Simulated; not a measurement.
According to PBE (plane waves, PAW), K2S in the anti-fluorite structure (Fm-3m) relaxes to a = 7.462 Å. K has 4 nearest neighbours from 3.23 Å (tetrahedral); S has 8 nearest neighbours from 3.23 Å (cubic). Against the elements it lies at -1.08 eV/atom, with no fitted shifts.

It is gapped at this level: 2.32 eV (indirect). The valence maximum lies at X and the conduction minimum at Γ.

Measured, for comparison: a (Å) 7.391 [temperature not stated; as given in Syrotyuk, Shved, Condensed Matter Physics (2015), arXiv:1510.06546] against 7.462; ΔH_f (eV/atom) -1.31 [room temperature; 298 K; as given in Yubo Zhang, Daniil A. Kitchaev, Julia Yang et al., npj Computational Materials (2018), doi:10.1038/s41524-018-0065-z] against -1.08. The calculation is for a static lattice.

The PBE relaxation kept the symmetry of its start. The references are the lowest solids computed at this level, not always the standard phases.

Potentials: the later of the program's two PAW sets.
